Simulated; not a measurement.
Rock-salt CsF, treated with PBEsol (PAW).

Run with plane-wave cutoff 520 eV, 10×10×10 k mesh, Fermi–Dirac smearing 0.01 eV, scalar-relativistic PAW data made under PBE.

The cell is scaled about its equilibrium volume:

```json
[
 {"V (Å³/atom)": "24.828", "P (GPa)": "1.85", "direct gap at Γ (eV)": "6.114", "smallest gap on the k mesh (eV)": "5.522"},
 {"V (Å³/atom)": "25.356", "P (GPa)": "1.16", "direct gap at Γ (eV)": "6.003", "smallest gap on the k mesh (eV)": "5.525"},
 {"V (Å³/atom)": "25.884", "P (GPa)": "0.54", "direct gap at Γ (eV)": "5.897", "smallest gap on the k mesh (eV)": "5.454"},
 {"V (Å³/atom)": "26.412", "P (GPa)": "0.00", "direct gap at Γ (eV)": "5.796", "smallest gap on the k mesh (eV)": "5.386"},
 {"V (Å³/atom)": "26.941", "P (GPa)": "-0.48", "direct gap at Γ (eV)": "5.699", "smallest gap on the k mesh (eV)": "5.320"},
 {"V (Å³/atom)": "27.469", "P (GPa)": "-0.91", "direct gap at Γ (eV)": "5.607", "smallest gap on the k mesh (eV)": "5.256"},
 {"V (Å³/atom)": "27.997", "P (GPa)": "-1.28", "direct gap at Γ (eV)": "5.518", "smallest gap on the k mesh (eV)": "5.195"}
]
```

The fundamental gap (5.39 eV at the equilibrium volume, with added k points) lies elsewhere than Γ–Γ.

Measured, for comparison: band gap 9.9 eV (temperature not stated, no zero-point or thermal correction, sources range from 9.90 to 10.00; as tabulated in Aguado et al. (1998), arXiv:cond-mat/9809176).

Spin–orbit coupling is not included.
